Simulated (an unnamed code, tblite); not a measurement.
# The cluster Zr2P2: spin states and exact exchange

Aim: set other spin states of the cluster Zr2P2 against its singlet, on many levels of theory.

Method: as each input shows; program: unnamed code, Gaussian basis.

The runs, in order: triplet, relaxed (GFN1-xTB, GFN2-xTB, PBE0-D4/def2-TZVP, PBE-D4/def2-TZVP, r2SCAN-D4/def2-TZVP, LDA/def2-TZVP, r2SCAN0-D4/def2-TZVP, ωB97M-V/def2-TZVP, r2SCANh-D4/def2-TZVP, ωB97X-V/def2-TZVP, PBE+5HF/def2-TZVP, PBE+10HF/def2-TZVP, PBE+15HF/def2-TZVP, PBE+35HF/def2-TZVP, PBE+50HF/def2-TZVP, RPA/def2-TZVP); quintet, relaxed (GFN1-xTB, GFN2-xTB, PBE0-D4/def2-TZVP, PBE-D4/def2-TZVP, r2SCAN-D4/def2-TZVP, LDA/def2-TZVP, r2SCAN0-D4/def2-TZVP, ωB97M-V/def2-TZVP, r2SCANh-D4/def2-TZVP, ωB97X-V/def2-TZVP, PBE+5HF/def2-TZVP, PBE+10HF/def2-TZVP, PBE+15HF/def2-TZVP, PBE+35HF/def2-TZVP, PBE+50HF/def2-TZVP, RPA/def2-TZVP); broken-symmetry singlet, at the geometry of the singlet (PBE0-D4/def2-TZVP, PBE-D4/def2-TZVP, r2SCAN-D4/def2-TZVP); the singlet's energies come from earlier runs.

3 further runs of the same task are left out: 3 set aside as unsound or not needed. Runs told in other sessions of the task aren't counted.

**1. The geometry**

The geometry is that of the singlet, from an earlier relaxation (PBE-D4/def2-SVP). At that level it is the lowest of the isomers that a small search found.

4 atoms, charge 0, spin multiplicity 1.

Atoms are counted from 1 here; the program's logs count them from 0.

Bond lengths: Zr1–P3 2.406 Å, Zr1–P4 2.406 Å, Zr2–P3 2.406 Å, Zr2–P4 2.406 Å. Angles: P3–Zr1–P4 95.8°, P3–Zr2–P4 95.8°, Zr1–P3–Zr2 69.5°, Zr1–P4–Zr2 69.5°.

Zr takes a core potential in the def2 sets. No spin-orbit coupling is included.

**2. Relaxing the triplet**

Contents of in.yaml:

```yaml
crystal:
  periodic: [false, false, false]
  atoms:
    - {symbol: Zr, position_ang: [-0.658749, 0.749854, -1.030551]}
    - {symbol: Zr, position_ang: [0.299716, -1.309811, 0.502825]}
    - {symbol: P, position_ang: [1.672244, 0.245618, -0.715217]}
    - {symbol: P, position_ang: [-1.313211, 0.314338, 1.242954]}
basis:
  gaussian: {orbitals: def2-SVP}
magnetization: {spin_polarized: true, initial_magnetization: 2}
hamiltonian: {xc: pbe, dispersion: d4}
scf: {omitted_lower_state_checks: [starts]}
output: {orbitals: {seedname: orbitals}}
relax: {f_tol: 0.02, max_steps: 100}
```

On the command line:

```bash
$ dft run in.yaml --threads 4 --pin off --events-out ev --progress --plain --max-ram 3916MiB
```

Standard output, shortened:

```text
Functional definition: PBE
  name "PBE"
  cite "Perdew, Burke & Ernzerhof, Phys. Rev. Lett. 77, 3865 (1996) doi:10.1103/PhysRevLett.77.3865"
  parent pbe
[...]
970 factors; their error is unknown
[...]
mean field -21124.08270258 eV, -776.2957209024 hartree, gradient 1.7e-5 eV, S^2 2.014118; 0 other end points of the search recorded, 0 dependent functions left out
[...]
reference -21124.08274844 eV, -776.2957225876 hartree; 28, 26 occupied and 70, 72 virtual orbitals, 970 factors
relax step   1: F+E_penalty+E_count = -21124.30464800 eV  Δ(F+E_penalty+E_count) = +0.000e0 eV  max|allowed force component| = 3.687e-1 eV/Å  Δτ_max = 0.0000 Å  (35 SCF iters, accepted)
[...]
mean field -21124.11072490 eV, -776.2967507036 hartree, gradient 1.5e-5 eV, S^2 2.014304; 0 other end points of the search recorded, 0 dependent functions left out
[...]
reference -21124.11077110 eV, -776.2967524015 hartree; 28, 26 occupied and 70, 72 virtual orbitals, 970 factors
Total energy: -21124.33023496 eV, -776.3048175496 hartree
Atom 0 at    -0.644734     0.740153    -1.008903 Å, force    -0.001613     0.010376    -0.002851 eV/Å
Atom 1 at     0.296680    -1.282985     0.497316 Å, force     0.005325    -0.004587     0.008307 eV/Å
Atom 2 at     1.712686     0.236017    -0.753433 Å, force     0.001376    -0.002961    -0.004856 eV/Å
Atom 3 at    -1.364632     0.306814     1.265031 Å, force    -0.005087    -0.002828    -0.000600 eV/Å
Dipole moment:    -0.269486    -0.420301    -0.396111 e Å
Checks for a lower state left out: starts
```

Run time: 13 s. Hardware: 4 threads of Arm Neoverse V2, shared host.

Relaxation path: (the energy doesn't fall at every step)

```tsv
step	energy from step 1 (eV)	largest force component (eV/Å)
1	0.0000	0.3687
2	0.0051	0.5084
3	-0.0250	0.0343
4	-0.0255	0.0104
```

Distances of close pairs at the start and the end, largest changes first:

```tsv
bond	before (Å)	after (Å)	change (Å)
Zr1–Zr2	2.741	2.692	-0.049
Zr2–P3	2.406	2.424	+0.019
Zr1–P4	2.406	2.424	+0.019
Zr1–P3	2.406	2.424	+0.019
Zr2–P4	2.406	2.424	+0.019
```

**3. Triplet, first pass, PBE0-D4/def2-SVP**

start.molden holds the orbitals of an earlier run on this state, given as this run's starting guess.

Contents of in.yaml:

```yaml
crystal:
  periodic: [false, false, false]
  atoms:
    - {symbol: Zr, position_ang: [-0.644734, 0.740153, -1.008903]}
    - {symbol: Zr, position_ang: [0.296680, -1.282985, 0.497316]}
    - {symbol: P, position_ang: [1.712686, 0.236017, -0.753433]}
    - {symbol: P, position_ang: [-1.364632, 0.306814, 1.265031]}
basis:
  gaussian: {orbitals: def2-SVP, initial_orbitals: start.molden}
magnetization: {spin_polarized: true, initial_magnetization: 2}
hamiltonian: {xc: pbe0, dispersion: d4}
output: {orbitals: {seedname: orbitals}}
```

The command is unchanged.

Standard output, shortened:

```text
Functional definition: PBE0
  name "PBE0"
  cite "Adamo & Barone, J. Chem. Phys. 110, 6158 (1999) doi:10.1063/1.478522"
  cite "Perdew, Burke & Ernzerhof, Phys. Rev. Lett. 77, 3865 (1996) doi:10.1103/PhysRevLett.77.3865"
  parent pbe
[...]
976 factors; integrals over basis functions are off by at most 6.5e-4 eV
[...]
mean field -21123.65162737 eV, -776.2798791803 hartree, gradient 2.4e-5 eV, S^2 2.026146; 7 other end points of the search recorded, 0 dependent functions left out
reference -21123.65166272 eV, -776.2798804797 hartree; 28, 26 occupied and 70, 72 virtual orbitals, 976 factors
Total energy: -21123.83942866 eV, -776.2867807506 hartree
```

Wall time 6.5 s (4 threads of Arm Neoverse V2, shared host).

HOMO -4.70 eV, LUMO -2.64 eV (over both spins); ⟨S²⟩ 2.026 (pure: 2.00).

**4. Triplet, GFN1-xTB**

Tight binding, by tblite at 300 K electronic temperature and without a spin-polarisation term:

```python
tblite.interface.Calculator('GFN1-xTB', numbers, positions, charge=0, uhf=2).singlepoint()
```

Energy -211.3774 eV.

**5. Triplet, GFN2-xTB**

Tight binding, by tblite at 300 K electronic temperature and without a spin-polarisation term:

```python
tblite.interface.Calculator('GFN2-xTB', numbers, positions, charge=0, uhf=2).singlepoint()
```

Energy -215.0650 eV.

**6. Triplet, PBE0-D4/def2-TZVP**

Edit in.yaml of step 3 so:

```diff
@@ -8,5 +8,6 @@
 basis:
-  gaussian: {orbitals: def2-SVP, initial_orbitals: start.molden}
+  gaussian: {orbitals: def2-TZVP, initial_orbitals: start.molden}
 magnetization: {spin_polarized: true, initial_magnetization: 2}
 hamiltonian: {xc: pbe0, dispersion: d4}
+scf: {omitted_lower_state_checks: [starts]}
 output: {orbitals: {seedname: orbitals}}
```

Launched as before.

Standard output, shortened:

```text
Functional definition: PBE0
  name "PBE0"
  cite "Adamo & Barone, J. Chem. Phys. 110, 6158 (1999) doi:10.1063/1.478522"
  cite "Perdew, Burke & Ernzerhof, Phys. Rev. Lett. 77, 3865 (1996) doi:10.1103/PhysRevLett.77.3865"
  parent pbe
[...]
1362 factors; their error is unknown
[...]
mean field -21130.60019695 eV, -776.5352344026 hartree, gradient 1.7e-5 eV, S^2 2.028722; 0 other end points of the search recorded, 0 dependent functions left out
reference -21130.60023287 eV, -776.5352357228 hartree; 28, 26 occupied and 126, 128 virtual orbitals, 1362 factors
Total energy: -21130.78799881 eV, -776.5421359937 hartree
Checks for a lower state left out: starts
```

Run time: 6.5 s. Hardware: 4 threads of Arm Neoverse V2, shared host; peak memory 0.55 GiB.

From the report: HOMO -4.69 eV, LUMO -2.58 eV (over both spins); ⟨S²⟩ 2.029 (pure: 2.00).

**7. Triplet, PBE-D4/def2-TZVP**

Edit in.yaml of step 6 so:

```diff
@@ -10,3 +10,3 @@
 magnetization: {spin_polarized: true, initial_magnetization: 2}
-hamiltonian: {xc: pbe0, dispersion: d4}
+hamiltonian: {xc: pbe, dispersion: d4}
 scf: {omitted_lower_state_checks: [starts]}
```

Launched as before.

Standard output, shortened:

```text
Functional definition: PBE
  name "PBE"
  cite "Perdew, Burke & Ernzerhof, Phys. Rev. Lett. 77, 3865 (1996) doi:10.1103/PhysRevLett.77.3865"
  parent pbe
[...]
1182 factors; their error is unknown
[...]
mean field -21131.10965804 eV, -776.5539567524 hartree, gradient 6.2e-6 eV, S^2 2.015761; 0 other end points of the search recorded, 0 dependent functions left out
reference -21131.10970511 eV, -776.5539584822 hartree; 28, 26 occupied and 126, 128 virtual orbitals, 1182 factors
Total energy: -21131.32916896 eV, -776.5620236299 hartree
Checks for a lower state left out: starts
```

Run time: 4.2 s. Hardware: 4 threads of Arm Neoverse V2, shared host.

Report: HOMO -3.92 eV, LUMO -3.46 eV (over both spins); ⟨S²⟩ 2.016 (pure: 2.00).

**8. Triplet, r2SCAN-D4/def2-TZVP**

Edit in.yaml of step 7 so:

```diff
@@ -10,3 +10,3 @@
 magnetization: {spin_polarized: true, initial_magnetization: 2}
-hamiltonian: {xc: pbe, dispersion: d4}
+hamiltonian: {xc: r2scan, dispersion: d4}
 scf: {omitted_lower_state_checks: [starts]}
```

Same command.

Standard output, shortened:

```text
Functional definition: r2SCAN
  name "r2SCAN"
  cite "Furness, Kaplan, Ning, Perdew & Sun, J. Phys. Chem. Lett. 11, 8208 (2020) doi:10.1021/acs.jpclett.0c02405"
  cite "Furness, Kaplan, Ning, Perdew & Sun, J. Phys. Chem. Lett. 11, 9248 (2020) doi:10.1021/acs.jpclett.0c03077"
  parent r2scan
[...]
1182 factors; their error is unknown
[...]
mean field -21138.29344201 eV, -776.8179559440 hartree, gradient 3.3e-5 eV, S^2 2.032244; 0 other end points of the search recorded, 0 dependent functions left out
reference -21138.29347375 eV, -776.8179571103 hartree; 28, 26 occupied and 126, 128 virtual orbitals, 1182 factors
Total energy: -21138.33250611 eV, -776.8193915231 hartree
Checks for a lower state left out: starts
```

It took 12 s on 4 threads of Arm Neoverse V2, shared host.

Report: HOMO -4.09 eV, LUMO -3.07 eV (over both spins); ⟨S²⟩ 2.032 (pure: 2.00).

**9. Triplet, LDA/def2-TZVP**

Edit in.yaml of step 8 so:

```diff
@@ -10,3 +10,3 @@
 magnetization: {spin_polarized: true, initial_magnetization: 2}
-hamiltonian: {xc: r2scan, dispersion: d4}
+hamiltonian: {xc: lda}
 scf: {omitted_lower_state_checks: [starts]}
```

Launched as before.

Standard output, shortened:

```text
Functional definition: SPW92
  name "SPW92"
  cite "Dirac, Proc. Camb. Phil. Soc. 26, 376 (1930) doi:10.1017/S0305004100016108"
  cite "Slater, Phys. Rev. 81, 385 (1951) doi:10.1103/PhysRev.81.385"
  cite "Perdew & Wang, Phys. Rev. B 45, 13244 (1992) doi:10.1103/PhysRevB.45.13244"
[...]
1182 factors; their error is unknown
[...]
mean field -21064.94662216 eV, -774.1225100306 hartree, gradient 2.5e-5 eV, S^2 2.009387; 0 other end points of the search recorded, 0 dependent functions left out
reference -21064.94666620 eV, -774.1225116493 hartree; 28, 26 occupied and 126, 128 virtual orbitals, 1182 factors
Total energy: -21064.94666620 eV, -774.1225116493 hartree
Checks for a lower state left out: starts
```

Wall time 1.9 s (4 threads of Arm Neoverse V2, shared host).

Report: HOMO -4.03 eV, LUMO -3.84 eV (over both spins); ⟨S²⟩ 2.009 (pure: 2.00).

**10. Triplet, r2SCAN0-D4/def2-TZVP**

Edit in.yaml of step 9 so:

```diff
@@ -10,3 +10,3 @@
 magnetization: {spin_polarized: true, initial_magnetization: 2}
-hamiltonian: {xc: lda}
+hamiltonian: {xc: {name: r2SCAN0}, dispersion: d4}
 scf: {omitted_lower_state_checks: [starts]}
```

Same command.

Standard output, shortened:

```text
Functional definition: r2SCAN0
  name "r2SCAN0"
  cite "Bursch, Neugebauer, Ehlert & Grimme, J. Chem. Phys. 156, 134105 (2022) doi:10.1063/5.0086040"
  cite "Furness, Kaplan, Ning, Perdew & Sun, J. Phys. Chem. Lett. 11, 8208 (2020) doi:10.1021/acs.jpclett.0c02405"
  cite "Furness, Kaplan, Ning, Perdew & Sun, J. Phys. Chem. Lett. 11, 9248 (2020) doi:10.1021/acs.jpclett.0c03077"
  parent r2scan
[...]
1362 factors; their error is unknown
[...]
mean field -21135.55192425 eV, -776.7172070244 hartree, gradient 3.6e-6 eV, S^2 2.048719; 0 other end points of the search recorded, 0 dependent functions left out
reference -21135.55194894 eV, -776.7172079319 hartree; 28, 26 occupied and 126, 128 virtual orbitals, 1362 factors
Total energy: -21135.60525842 eV, -776.7191670193 hartree
Checks for a lower state left out: starts
```

Wall time 30 s (4 threads of Arm Neoverse V2, shared host); peak memory 0.88 GiB.

HOMO -4.83 eV, LUMO -2.34 eV (over both spins); ⟨S²⟩ 2.049 (pure: 2.00).

**11. Triplet, ωB97M-V/def2-TZVP**

Edit in.yaml of step 10 so:

```diff
@@ -10,3 +10,3 @@
 magnetization: {spin_polarized: true, initial_magnetization: 2}
-hamiltonian: {xc: {name: r2SCAN0}, dispersion: d4}
+hamiltonian: {xc: {name: wB97M-V}}
 scf: {omitted_lower_state_checks: [starts]}
```

Launched as before.

Standard output, shortened:

```text
Functional definition: wB97M-V
  name "wB97M-V"
  cite "Mardirossian & Head-Gordon, J. Chem. Phys. 144, 214110 (2016) doi:10.1063/1.4952647"
  cite "Becke, J. Chem. Phys. 107, 8554 (1997) doi:10.1063/1.475007"
  cite "Vydrov & Van Voorhis, J. Chem. Phys. 133, 244103 (2010) doi:10.1063/1.3521275"
  # Of w^i u^j: cxij and so on, Table III.
[...]
  gx(w, u) = 1 - cx + cx01*u + cx10*w
[...]
1244 factors; their error is unknown
282 factors; integrals over basis functions are off by at most 1.2e-5 eV
[...]
mean field -21131.65634597 eV, -776.5740471631 hartree, gradient 8.0e-6 eV, S^2 2.025326; 0 other end points of the search recorded, 0 dependent functions left out
reference -21131.65639978 eV, -776.5740491407 hartree; 28, 26 occupied and 126, 128 virtual orbitals, 1244 factors
Total energy: -21131.65639978 eV, -776.5740491407 hartree
Checks for a lower state left out: starts
```

It took 65 s on 4 threads of Arm Neoverse V2, shared host; peak memory 1.1 GiB.

From the report: HOMO -6.34 eV, LUMO -1.35 eV (over both spins); ⟨S²⟩ 2.025 (pure: 2.00).

**12. Triplet, r2SCANh-D4/def2-TZVP**

Edit in.yaml of step 11 so:

```diff
@@ -10,3 +10,3 @@
 magnetization: {spin_polarized: true, initial_magnetization: 2}
-hamiltonian: {xc: {name: wB97M-V}}
+hamiltonian: {xc: {name: r2SCANh}, dispersion: d4}
 scf: {omitted_lower_state_checks: [starts]}
```

Launched as before.

Standard output, shortened:

```text
Functional definition: r2SCANh
  name "r2SCANh"
  cite "Bursch, Neugebauer, Ehlert & Grimme, J. Chem. Phys. 156, 134105 (2022) doi:10.1063/5.0086040"
  cite "Furness, Kaplan, Ning, Perdew & Sun, J. Phys. Chem. Lett. 11, 8208 (2020) doi:10.1021/acs.jpclett.0c02405"
  cite "Furness, Kaplan, Ning, Perdew & Sun, J. Phys. Chem. Lett. 11, 9248 (2020) doi:10.1021/acs.jpclett.0c03077"
  parent r2scan
[...]
1182 factors; their error is unknown
[...]
mean field -21137.17906087 eV, -776.7770031924 hartree, gradient 2.2e-5 eV, S^2 2.037845; 0 other end points of the search recorded, 0 dependent functions left out
reference -21137.17908980 eV, -776.7770042555 hartree; 28, 26 occupied and 126, 128 virtual orbitals, 1182 factors
Total energy: -21137.22506574 eV, -776.7786938401 hartree
Checks for a lower state left out: starts
```

Run time: 14 s. Hardware: 4 threads of Arm Neoverse V2, shared host; peak memory 0.63 GiB.

From the report: HOMO -4.39 eV, LUMO -2.77 eV (over both spins); ⟨S²⟩ 2.038 (pure: 2.00).

**13. Triplet, ωB97X-V/def2-TZVP**

Edit in.yaml of step 12 so:

```diff
@@ -10,3 +10,3 @@
 magnetization: {spin_polarized: true, initial_magnetization: 2}
-hamiltonian: {xc: {name: r2SCANh}, dispersion: d4}
+hamiltonian: {xc: {name: wB97X-V}}
 scf: {omitted_lower_state_checks: [starts]}
```

Same command.

Standard output, shortened:

```text
Functional definition: wB97X-V
  name "wB97X-V"
  cite "Mardirossian & Head-Gordon, Phys. Chem. Chem. Phys. 16, 9904 (2014) doi:10.1039/C3CP54374A"
  cite "Becke, J. Chem. Phys. 107, 8554 (1997) doi:10.1063/1.475007"
  cite "Vydrov & Van Voorhis, J. Chem. Phys. 133, 244103 (2010) doi:10.1063/1.3521275"
[...]
      + integral(e_c_pw_opposite_spin*poly(b97_u_opposite, cos0, cos1)) + vv10(b, c)
[...]
1244 factors; their error is unknown
282 factors; integrals over basis functions are off by at most 1.2e-5 eV
[...]
mean field -21132.03882365 eV, -776.5881029589 hartree, gradient 6.6e-6 eV, S^2 2.024005; 0 other end points of the search recorded, 0 dependent functions left out
reference -21132.03882191 eV, -776.5881028949 hartree; 28, 26 occupied and 126, 128 virtual orbitals, 1244 factors
Total energy: -21132.03882191 eV, -776.5881028949 hartree
Checks for a lower state left out: starts
```

Wall time 46 s (4 threads of Arm Neoverse V2, shared host); peak memory 1.1 GiB.

From the report: HOMO -6.35 eV, LUMO -1.01 eV (over both spins); ⟨S²⟩ 2.024 (pure: 2.00).

**14. Triplet, PBE+5HF/def2-TZVP**

Edit in.yaml of step 13 so:

```diff
@@ -10,3 +10,3 @@
 magnetization: {spin_polarized: true, initial_magnetization: 2}
-hamiltonian: {xc: {name: wB97X-V}}
+hamiltonian: {xc: {text: "exchange = 0.95*pbe_x + 0.05*exact_x\ncorrelation = pbe_c"}}
 scf: {omitted_lower_state_checks: [starts]}
```

Same command.

Standard output, shortened:

```text
Functional definition: unnamed
[...]
1182 factors; their error is unknown
[...]
mean field -21130.98559127 eV, -776.5493973827 hartree, gradient 2.2e-5 eV, S^2 2.017658; 0 other end points of the search recorded, 0 dependent functions left out
reference -21130.98563613 eV, -776.5493990312 hartree; 28, 26 occupied and 126, 128 virtual orbitals, 1182 factors
Total energy: -21130.98563613 eV, -776.5493990312 hartree
Checks for a lower state left out: starts
```

It took 5.5 s on 4 threads of Arm Neoverse V2, shared host.

HOMO -4.07 eV, LUMO -3.28 eV (over both spins); ⟨S²⟩ 2.018 (pure: 2.00).

**15. Triplet, PBE+10HF/def2-TZVP**

Edit in.yaml of step 14 so:

```diff
@@ -10,3 +10,3 @@
 magnetization: {spin_polarized: true, initial_magnetization: 2}
-hamiltonian: {xc: {text: "exchange = 0.95*pbe_x + 0.05*exact_x\ncorrelation = pbe_c"}}
+hamiltonian: {xc: {text: "exchange = 0.90*pbe_x + 0.10*exact_x\ncorrelation = pbe_c"}}
 scf: {omitted_lower_state_checks: [starts]}
```

The command is unchanged.

Standard output, shortened:

```text
Functional definition: unnamed
[...]
1182 factors; their error is unknown
[...]
mean field -21130.87266512 eV, -776.5452474233 hartree, gradient 1.4e-5 eV, S^2 2.019882; 0 other end points of the search recorded, 0 dependent functions left out
reference -21130.87270776 eV, -776.5452489903 hartree; 28, 26 occupied and 126, 128 virtual orbitals, 1182 factors
Total energy: -21130.87270776 eV, -776.5452489903 hartree
Checks for a lower state left out: starts
```

Run time: 5.5 s. Hardware: 4 threads of Arm Neoverse V2, shared host.

HOMO -4.23 eV, LUMO -3.10 eV (over both spins); ⟨S²⟩ 2.020 (pure: 2.00).

**16. Triplet, PBE+15HF/def2-TZVP**

Edit in.yaml of step 15 so:

```diff
@@ -10,3 +10,3 @@
 magnetization: {spin_polarized: true, initial_magnetization: 2}
-hamiltonian: {xc: {text: "exchange = 0.90*pbe_x + 0.10*exact_x\ncorrelation = pbe_c"}}
+hamiltonian: {xc: {text: "exchange = 0.85*pbe_x + 0.15*exact_x\ncorrelation = pbe_c"}}
 scf: {omitted_lower_state_checks: [starts]}
```

Same command.

Standard output, shortened:

```text
Functional definition: unnamed
[...]
1244 factors; their error is unknown
[...]
mean field -21130.77081457 eV, -776.5415044845 hartree, gradient 1.9e-5 eV, S^2 2.022452; 0 other end points of the search recorded, 0 dependent functions left out
reference -21130.77085498 eV, -776.5415059696 hartree; 28, 26 occupied and 126, 128 virtual orbitals, 1244 factors
Total energy: -21130.77085498 eV, -776.5415059696 hartree
Checks for a lower state left out: starts
```

It took 5.5 s on 4 threads of Arm Neoverse V2, shared host.

HOMO -4.38 eV, LUMO -2.93 eV (over both spins); ⟨S²⟩ 2.022 (pure: 2.00).

**17. Triplet, PBE+35HF/def2-TZVP**

Edit in.yaml of step 16 so:

```diff
@@ -10,3 +10,3 @@
 magnetization: {spin_polarized: true, initial_magnetization: 2}
-hamiltonian: {xc: {text: "exchange = 0.85*pbe_x + 0.15*exact_x\ncorrelation = pbe_c"}}
+hamiltonian: {xc: {text: "exchange = 0.65*pbe_x + 0.35*exact_x\ncorrelation = pbe_c"}}
 scf: {omitted_lower_state_checks: [starts]}
```

Launched as before.

Standard output, shortened:

```text
Functional definition: unnamed
[...]
1438 factors; their error is unknown
[...]
mean field -21130.47265462 eV, -776.5305473084 hartree, gradient 2.0e-5 eV, S^2 2.036690; 0 other end points of the search recorded, 0 dependent functions left out
reference -21130.47268600 eV, -776.5305484616 hartree; 28, 26 occupied and 126, 128 virtual orbitals, 1438 factors
Total energy: -21130.47268600 eV, -776.5305484616 hartree
Checks for a lower state left out: starts
```

Wall time 8 s (4 threads of Arm Neoverse V2, shared host); peak memory 0.57 GiB.

From the report: HOMO -5.01 eV, LUMO -2.26 eV (over both spins); ⟨S²⟩ 2.037 (pure: 2.00).

**18. Triplet, PBE+50HF/def2-TZVP**

Edit in.yaml of step 17 so:

```diff
@@ -10,3 +10,3 @@
 magnetization: {spin_polarized: true, initial_magnetization: 2}
-hamiltonian: {xc: {text: "exchange = 0.65*pbe_x + 0.35*exact_x\ncorrelation = pbe_c"}}
+hamiltonian: {xc: {text: "exchange = 0.50*pbe_x + 0.50*exact_x\ncorrelation = pbe_c"}}
 scf: {omitted_lower_state_checks: [starts]}
```

Same command.

Standard output, shortened:

```text
Functional definition: unnamed
[...]
1502 factors; their error is unknown
[...]
mean field -21130.36111065 eV, -776.5264481432 hartree, gradient 1.3e-5 eV, S^2 2.052492; 0 other end points of the search recorded, 0 dependent functions left out
reference -21130.36113509 eV, -776.5264490415 hartree; 28, 26 occupied and 126, 128 virtual orbitals, 1502 factors
Total energy: -21130.36113509 eV, -776.5264490415 hartree
Checks for a lower state left out: starts
```

Wall time 16 s (4 threads of Arm Neoverse V2, shared host); peak memory 0.8 GiB.

Report: HOMO -5.47 eV, LUMO -1.80 eV (over both spins); ⟨S²⟩ 2.052 (pure: 2.00).

(Continued in part 2 of 3.)
